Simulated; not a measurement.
With PBE in a plane-wave PAW code, Cr in the bcc (W type) structure (Im-3m) relaxes to a = 2.866 Å.

Electronic character: metallic (no gap). The magnetic state found is antiferromagnetic.

An equation-of-state fit gives a bulk modulus of 182 GPa.

Measured, for comparison: a (Å) 2.877 [static lattice; 0 K; as given in H. Levämäki, M. P. J. Punkkinen, K. Kokko et al., Physical Review B (2014), arXiv:1402.3671] against 2.866; B₀ (GPa) 194 [static lattice; 0 K; sources disagree; as given in H. Levämäki, M. P. J. Punkkinen, K. Kokko et al., Physical Review B (2014), arXiv:1402.3671] against 182. The calculation is for a static lattice.

The PBE relaxation kept the symmetry of its start, as lowered by the spin order. Spin order of the final state: antiferromagnetic, chosen from 3 collinear starts compared on coarse meshes (ties went to the first, and starts can fall back to one state), not a proven ground state. Textbook magnetic order: a spin-density-wave antiferromagnet.

Potentials: the earlier of the program's two PAW sets.
